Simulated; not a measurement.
# BO (quartet): correlated methods under varied settings, part 2 of 2

Gaussian basis; the settings change from run to run. The steps go on from the part before.

## 8. MP2 on ROHF/def2-SVP

in.yaml

```yaml
crystal:
  periodic: [false, false, false]
  atoms:
    - {symbol: B, position_ang: [0.000000, 0.000000, 0.000000]}
    - {symbol: O, position_ang: [0.000000, 0.000000, 1.403204]}
basis:
  gaussian: {orbitals: def2-SVP, point_charges: [{charge: 0.50, position_ang: [3.533, -0.315, 0.223]}]}
magnetization: {spin_polarized: false, initial_magnetization: 3}
correlation: {method: mp2, electrons: all}
output: {forces: true}
```

The run is started by

```bash
> dft run in.yaml --threads 1 --pin off --events-out ev --progress --plain --max-ram 2393MiB
```

Standard output:

```text
Functional definition: HF
  name "HF"
  cite "Fock, Z. Phys. 61, 126 (1930) doi:10.1007/BF01340294"
  parent pbe
  exchange = exact_x
  correlation = 0
274 factors; integrals over basis functions are off by at most 1.2e-3 eV
mean field evaluation 1: about -2699.8929 eV, gradient 1.1e1 eV
mean field evaluation 2: about -2699.8952 eV, gradient 1.1e1 eV
mean field evaluation 4: about -2701.3102 eV, gradient 1.2e0 eV
mean field evaluation 8: about -2701.3313 eV, gradient 8.7e-2 eV
mean field evaluation 16: about -2701.7230 eV, gradient 2.1e-1 eV
mean field evaluation 32: about -2701.7270 eV, gradient 2.0e-1 eV
mean field evaluation 64: about -2701.6500 eV, gradient 9.7e-5 eV
mean field evaluation 96: about -2701.1273 eV, gradient 1.9e-2 eV
mean field evaluation 128: about -2701.3372 eV, gradient 1.7e0 eV
mean field -2701.74479555 eV, -99.2872899279 hartree, gradient 2.3e-6 eV, S^2 3.750000; 11 other end points of the search recorded, 0 dependent functions left out
mean field evaluation 160: about -2701.8651 eV, gradient 9.4e-2 eV
mean field evaluation 192: about -2701.3993 eV, gradient 3.3e0 eV
mean field evaluation 224: about -2701.8661 eV, gradient 2.2e-2 eV
mean field evaluation 256: about -2701.8642 eV, gradient 8.2e-2 eV
reference -2701.74479555 eV, -99.2872899279 hartree; 8, 5 occupied and 20, 23 virtual orbitals, 274 factors
second order -4.76058731 eV of doubles, -0.08989105 eV of singles
the calculation of the forces begins
Total energy: -2706.59527390 eV, -99.4655417197 hartree
Atom 0 at     0.000000     0.000000     0.000000 Å, force     0.066762    -0.005952     0.052433 eV/Å
Atom 1 at     0.000000     0.000000     1.403204 Å, force    -0.017359     0.001548    -0.042421 eV/Å
Dipole moment:    -0.064444     0.005746    -0.122861 e Å
```

Run time: 0.81 s. Hardware: 1 thread of Arm Neoverse V1, shared host.

## 9. CCSD on ROHF/x2c-TZVPPall

in.yaml

```yaml
crystal:
  periodic: [false, false, false]
  atoms:
    - {symbol: B, position_ang: [0.000000, 0.000000, 0.000000]}
    - {symbol: O, position_ang: [0.000000, 0.000000, 1.403204]}
basis:
  gaussian: {orbitals: x2c-TZVPPall}
magnetization: {spin_polarized: false, initial_magnetization: 3}
correlation: {method: ccsd, electrons: outside_noble_gas}
```

Launched as before.

Standard output:

```text
Functional definition: HF
  name "HF"
  cite "Fock, Z. Phys. 61, 126 (1930) doi:10.1007/BF01340294"
  parent pbe
  exchange = exact_x
  correlation = 0
403 factors; integrals over basis functions are off by at most 1.1e-3 eV
mean field evaluation 1: about -2704.3855 eV, gradient 1.2e1 eV
mean field evaluation 2: about -2704.3883 eV, gradient 1.2e1 eV
mean field evaluation 4: about -2706.1423 eV, gradient 1.8e0 eV
mean field evaluation 8: about -2706.1788 eV, gradient 6.3e-2 eV
mean field evaluation 16: about -2706.2509 eV, gradient 7.0e-1 eV
mean field evaluation 32: about -2706.2643 eV, gradient 6.1e-1 eV
mean field evaluation 64: about -2706.6101 eV, gradient 5.0e-1 eV
mean field evaluation 96: about -2699.4956 eV, gradient 1.6e1 eV
mean field evaluation 128: about -2706.6142 eV, gradient 1.0e-1 eV
mean field evaluation 160: about -2706.1789 eV, gradient 2.1e-2 eV
mean field evaluation 192: about -2699.0621 eV, gradient 6.8e-1 eV
mean field evaluation 224: about -2696.0863 eV, gradient 5.0e-1 eV
mean field evaluation 256: about -2706.1789 eV, gradient 4.9e-3 eV
mean field evaluation 288: about -2703.6712 eV, gradient 4.0e-2 eV
mean field evaluation 320: about -2706.6127 eV, gradient 6.5e-1 eV
mean field evaluation 352: about -2703.4151 eV, gradient 8.2e0 eV
mean field evaluation 384: about -2706.1789 eV, gradient 1.8e-6 eV
mean field evaluation 416: about -2706.6110 eV, gradient 7.5e-1 eV
mean field evaluation 448: about -2706.6142 eV, gradient 3.3e-2 eV
mean field evaluation 480: about -2703.6689 eV, gradient 5.3e-1 eV
mean field evaluation 512: about -2699.0474 eV, gradient 1.7e-1 eV
mean field evaluation 544: about -2706.6135 eV, gradient 3.5e-1 eV
mean field evaluation 576: about -2696.0790 eV, gradient 2.0e-1 eV
mean field evaluation 608: about -2701.8977 eV, gradient 5.7e-1 eV
mean field evaluation 640: about -2706.1789 eV, gradient 1.8e-6 eV
mean field -2706.61422707 eV, -99.4662382358 hartree, gradient 9.3e-7 eV, S^2 3.750000; 13 other end points of the search recorded, 0 dependent functions left out
mean field evaluation 672: about -2706.7649 eV, gradient 6.6e-2 eV
determinant -2706.61422707 eV, -99.4662382358 hartree, with singles and doubles -2713.28003349 eV, -99.7112021037 hartree
determinant -2706.17886716 eV, -99.4502390542 hartree, with singles and doubles -2712.79769108 eV, -99.6934763467 hartree
determinant -2703.67121322 eV, -99.3580844716 hartree, with singles and doubles -2710.45459025 eV, -99.6073689796 hartree
determinant -2706.61422707 eV, -99.4662382358 hartree, with singles and doubles -2713.28837847 eV, -99.7115087758 hartree
determinant -2706.17886716 eV, -99.4502390542 hartree, with singles and doubles -2712.81002550 eV, -99.6939296284 hartree
2 core orbitals not correlated: weight in the atoms' cores, before any rotation towards them, 1.000 or more for the frozen orbitals, at most 0.000 for the correlated occupied ones
reference -2706.61422707 eV, -99.4662382358 hartree; 6, 3 occupied and 54, 57 virtual orbitals, 403 factors
second order -6.07665453 eV of doubles, -0.10625156 eV of singles
cycle   1  -6.67415264 eV  change   -1.2e-6 eV  update   2.8e-6
Total energy: -2713.28837971 eV, -99.7115088214 hartree
Relativity: scalar
```

Run time: 6.5 s. Hardware: 1 thread of Arm Neoverse V1, shared host.

From the report: correlation -6.6742 eV; T1 0.023; largest double amplitude 0.07.

## 10. CISD/cc-pVTZ

in.yaml

```yaml
crystal:
  periodic: [false, false, false]
  atoms:
    - {symbol: B, position_ang: [0.000000, 0.000000, 0.000000]}
    - {symbol: O, position_ang: [0.000000, 0.000000, 1.403204]}
basis:
  gaussian: {orbitals: cc-pVTZ}
magnetization: {spin_polarized: false, initial_magnetization: 3}
hamiltonian: {pseudopotentials: {relativity: none}}
correlation: {active_space: {ras: {orbitals: [3, 3, 52], electrons: 9, max_holes: 2, max_particles: 2}, fixed_orbitals: true}}
accuracy: high
```

Same command.

Standard output:

```text
Functional definition: HF
  name "HF"
  cite "Fock, Z. Phys. 61, 126 (1930) doi:10.1007/BF01340294"
  parent pbe
  exchange = exact_x
  correlation = 0
852 factors; integrals over basis functions are off by at most 2.7e-9 eV
mean field evaluation 1: about -2702.7759 eV, gradient 1.2e1 eV
mean field evaluation 2: about -2702.7806 eV, gradient 1.2e1 eV
mean field evaluation 4: about -2704.4256 eV, gradient 1.6e0 eV
mean field evaluation 8: about -2704.4560 eV, gradient 3.4e-1 eV
mean field evaluation 16: about -2704.5298 eV, gradient 7.1e-1 eV
mean field evaluation 32: about -2702.7759 eV, gradient 1.2e1 eV
mean field evaluation 64: about -2704.8699 eV, gradient 2.6e0 eV
mean field evaluation 96: about -2704.4565 eV, gradient 3.5e-2 eV
mean field evaluation 128: about -2704.4571 eV, gradient 7.6e-3 eV
mean field -2704.89672324 eV, -99.4031211342 hartree, gradient 1.2e-8 eV, S^2 3.750000; 11 other end points of the search recorded, 0 dependent functions left out
reference -2704.89672324 eV, -99.4031211342 hartree; 8, 5 occupied and 52, 55 virtual orbitals, 852 factors
state -2711.34458289 eV, -99.6400756057 hartree
Total energy: -2711.34458289 eV, -99.6400756057 hartree
```

It took 9.5 s on 1 thread of Arm Neoverse V1, shared host.

From the report: 83,460 determinants.

## 11. All runs side by side

 † marks a result that the program doubts.

```csv
level,correlated,functions,energy (eV),time
MP2 on UHF/def2-mTZVP (beside a point charge),outside noble gas,43,-2710.2848,1.1 s
"MRCISD+Q(7,6)/6-31G* (mean of several states)",valence,30,-2707.4617,2.2 s
BCCD on UHF/6-31G †,outside noble gas,18,-2706.3812,0.84 s
MP2 on UHF/def2-mTZVP,outside noble gas,43,-2710.0521,0.45 s
MP2 on ROHF/6-31++G**,outside noble gas,38,-2708.7300,0.69 s
"NEVPT2(7,7)/6-31G*",all,30,-2708.7343,0.99 s
MP2 on ROHF/def2-SVP (beside a point charge),all,28,-2706.5953,0.81 s
CCSD on ROHF/x2c-TZVPPall,outside noble gas,62,-2713.2884,6.5 s
CISD/cc-pVTZ,outside noble gas,60,-2711.3446,9.5 s
```

## 12. Results

What follows sums up all 2 parts.

| quantity | value |
| --- | --- |
| runs | 9 |
| quickest | MP2 on UHF/def2-mTZVP, 0.45 s |
| slowest | CISD/cc-pVTZ, 9.5 s |

What this shows: Total energies in different bases, with other cores or another treatment of relativity can't be set against each other. CISD/cc-pVTZ took 21 times as long as MP2 on UHF/def2-mTZVP; the jobs differ in more than the method.
